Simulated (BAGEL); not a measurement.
# HF/def2-TZVP (density fitting with cc-pvqz-jkfit) run of CH6Si (methylsilane)

Aim: the energy change on altering one bond length of CH6Si (methylsilane) at HF/def2-TZVP (density fitting with cc-pvqz-jkfit), from 2 runs. 

Program for the calculation: BAGEL 1.2.2.

2 further runs of the same task are left out: 2 set aside as unsound or not needed.

**Experimental background.**

From NIST CCCBDB, for the gas: dipole moment 0.74 D.

The results are compared with them further down.

## 1. The system as given

The species is CH6Si (8 atoms), meant as a singlet with charge 0. SMILES: `C[SiH3]`. The coordinates come from a PBE0-D4/def2-TZVP relaxation.

Bond lengths: C1–Si2 1.871 Å, C1–H3 1.092 Å, C1–H4 1.092 Å, C1–H5 1.092 Å, Si2–H6 1.488 Å, Si2–H7 1.488 Å, Si2–H8 1.488 Å. Some angles: C1–Si2–H6 110.7°, C1–Si2–H7 110.7°, C1–Si2–H8 110.7°, Si2–C1–H3 110.8°, Si2–C1–H4 110.8°, Si2–C1–H5 110.8°, H6–Si2–H7 108.2°, H6–Si2–H8 108.2°, H7–Si2–H8 108.2°, H3–C1–H4 108.1°.

## 2. A single-point energy at HF/def2-TZVP (density fitting with cc-pvqz-jkfit)

hf.json reads:

```json
{ "bagel" : [

{
  "title" : "molecule",
  "basis" : "def2-tzvp.json",
  "df_basis" : "cc-pvqz-jkfit",
  "angstrom" : true,
  "geometry" : [
    { "atom" : "C", "xyz" : [      -0.181500,       0.239740,      -0.940300 ] },
    { "atom" : "Si", "xyz" : [       0.162420,      -0.214550,       0.841500 ] },
    { "atom" : "H", "xyz" : [      -1.240470,       0.112510,      -1.175580 ] },
    { "atom" : "H", "xyz" : [       0.395470,      -0.391420,      -1.619800 ] },
    { "atom" : "H", "xyz" : [       0.086600,       1.280720,      -1.133860 ] },
    { "atom" : "H", "xyz" : [      -0.624960,       0.646220,       1.765390 ] },
    { "atom" : "H", "xyz" : [       1.605560,      -0.040010,       1.159870 ] },
    { "atom" : "H", "xyz" : [      -0.203110,      -1.633210,       1.102780 ] }
  ]
},

{
  "title" : "hf"
},

{
  "title" : "print",
  "file" : "orbitals.molden",
  "orbitals" : true
}

]}
```

The basis set def2-TZVP is read from a file made from the Basis Set Exchange's data (not shown).

On the command line:

```sh
$ BAGEL_NUM_THREADS=1 BAGEL hf.json > hf.out
```

The log of the run:

```text
* using 1 threads per process

  ===============================================================
  ===============================================================

  *** Geometry ***

  { "atom" : "C", "xyz" : [     -0.342985,      0.453043,     -1.776909 ] },
  { "atom" : "Si", "xyz" : [      0.306929,     -0.405441,      1.590205 ] },
  { "atom" : "H", "xyz" : [     -2.344149,      0.212613,     -2.221524 ] },
  { "atom" : "H", "xyz" : [      0.747330,     -0.739677,     -3.060978 ] },
  { "atom" : "H", "xyz" : [      0.163650,      2.420210,     -2.142685 ] },
  { "atom" : "H", "xyz" : [     -1.181003,      1.221179,      3.336104 ] },
  { "atom" : "H", "xyz" : [      3.034069,     -0.075608,      2.191837 ] },
  { "atom" : "H", "xyz" : [     -0.383822,     -3.086320,      2.083952 ] },

  Number of auxiliary basis functions:      560

  Since a DF basis is specified, we compute 2- and 3-index integrals:
    o Being stored without compression. Storage requirement is 0.048 GB

  Number of basis functions:      104
  Number of electrons      :       26

    * METHOD: MOLECULE                             0.36

  *** RHF ***

  === Nuclear Repulsion ===
    62.8486559842

      * DIIS with orbital gradients will be used.

  === RHF iteration (def2-tzvp.json) ===
      0       -330.20773913          0.01774710           0.07
      1       -330.29969343          0.00743858           0.07
      2       -330.31837712          0.00169062           0.07
      3       -330.31975115          0.00016797           0.07
      4       -330.31977175          0.00002808           0.07
      5       -330.31977233          0.00000628           0.07
      6       -330.31977236          0.00000146           0.07
      7       -330.31977236          0.00000028           0.07
      8       -330.31977236          0.00000008           0.07
      9       -330.31977236          0.00000002           0.07
     10       -330.31977236          0.00000001           0.07
    * SCF iteration converged.

    * Permanent dipole moment:
           (    0.055146,    -0.072837,     0.285667) a.u.

    * METHOD: HF                                   0.92

    * METHOD: PRINT                                0.03

  ===============================================================
```

It took 1.5 s on 1 thread of Arm Neoverse V1, shared host; peak memory 0.13 GiB.

## 3. The distorted shape at the same level

calc.json reads:

```json
{ "bagel" : [

{
  "title" : "molecule",
  "basis" : "def2-tzvp.json",
  "df_basis" : "cc-pvqz-jkfit",
  "angstrom" : "true",
  "geometry" : [
    { "atom" : "C", "xyz" : [   -0.456629,    0.603163,   -2.365704 ] },
    { "atom" : "Si", "xyz" : [    0.162420,   -0.214550,    0.841500 ] },
    { "atom" : "H", "xyz" : [   -1.515599,    0.475933,   -2.600984 ] },
    { "atom" : "H", "xyz" : [    0.120341,   -0.027997,   -3.045204 ] },
    { "atom" : "H", "xyz" : [   -0.188529,    1.644143,   -2.559264 ] },
    { "atom" : "H", "xyz" : [   -0.624960,    0.646220,    1.765390 ] },
    { "atom" : "H", "xyz" : [    1.605560,   -0.040010,    1.159870 ] },
    { "atom" : "H", "xyz" : [   -0.203110,   -1.633210,    1.102780 ] }
  ]
},
{
  "title" : "hf"
},
{
  "title" : "print",
  "file" : "orbitals.molden",
  "orbitals" : "true"
}

]}
```

The basis set def2-TZVP is read from a file made from the Basis Set Exchange's data (not shown).

On the command line:

```sh
$ BAGEL_NUM_THREADS=1 BAGEL calc.json > calc.out
```

The log of the run:

```text
* using 1 threads per process

  ===============================================================
  ===============================================================

  *** Geometry ***

  { "atom" : "C", "xyz" : [     -0.862904,      1.139813,     -4.470533 ] },
  { "atom" : "Si", "xyz" : [      0.306929,     -0.405441,      1.590205 ] },
  { "atom" : "H", "xyz" : [     -2.864067,      0.899383,     -4.915147 ] },
  { "atom" : "H", "xyz" : [      0.227412,     -0.052907,     -5.754602 ] },
  { "atom" : "H", "xyz" : [     -0.356268,      3.106980,     -4.836308 ] },
  { "atom" : "H", "xyz" : [     -1.181003,      1.221179,      3.336104 ] },
  { "atom" : "H", "xyz" : [      3.034069,     -0.075608,      2.191837 ] },
  { "atom" : "H", "xyz" : [     -0.383822,     -3.086320,      2.083952 ] },

  Number of auxiliary basis functions:      560

  Since a DF basis is specified, we compute 2- and 3-index integrals:
    o Being stored without compression. Storage requirement is 0.048 GB

  Number of basis functions:      104
  Number of electrons      :       26

    * METHOD: MOLECULE                             0.34

  *** RHF ***

  === Nuclear Repulsion ===
    47.4635564406

      * DIIS with orbital gradients will be used.

  === RHF iteration (def2-tzvp.json) ===
      0       -329.91271955          0.02119653           0.07
      1       -329.98398126          0.01946465           0.07
      2       -330.14482926          0.00218739           0.07
      3       -330.14943403          0.00067300           0.07
      4       -330.14984421          0.00025232           0.07
      5       -330.14989565          0.00010825           0.07
      6       -330.14990420          0.00001795           0.07
      7       -330.14990446          0.00000212           0.07
      8       -330.14990447          0.00000076           0.07
      9       -330.14990447          0.00000020           0.07
     10       -330.14990447          0.00000005           0.07
     11       -330.14990447          0.00000001           0.07
    * SCF iteration converged.

    * Permanent dipole moment:
           (   -0.027254,     0.035996,    -0.141181) a.u.

    * METHOD: HF                                   0.99

    * METHOD: PRINT                                0.03

  ===============================================================
```

It took 1.5 s on 1 thread of Arm Neoverse V1, shared host; peak memory 0.13 GiB.

## 4. Outcome

Level: HF/def2-TZVP (density fitting with cc-pvqz-jkfit).

```
                                                          quantity          value
                                         first shape: total energy  -330.31977 Eh
                                        first shape: dipole moment         0.76 D
                                          first shape: HOMO energy      -12.43 eV
                                          first shape: LUMO energy        3.22 eV
                                        first shape: HOMO–LUMO gap       15.65 eV
                                     distorted shape: total energy  -330.14990 Eh
                                    distorted shape: dipole moment         0.38 D
                                      distorted shape: HOMO energy       -7.90 eV
                                      distorted shape: LUMO energy        0.17 eV
                                    distorted shape: HOMO–LUMO gap        8.07 eV
energy change with the C1–Si2 bond stretched from 1.871 to 3.367 Å       4.622 eV
```

**Reading.** One bond (distorted shape) is far stretched, which a spin-restricted single reference describes badly; a broken-symmetry solution may lie lower. With the C1–Si2 bond stretched from 1.871 to 3.367 Å the energy rises by 4.62 eV (107 kcal/mol). The first shape isn't relaxed at this level, so the change isn't measured from a minimum. A restricted reference can't describe the breaking bond well at this length. The measured dipole moment is 0.74 D (NIST CCCBDB); the computed value is 0.02 D (3 %) too high.
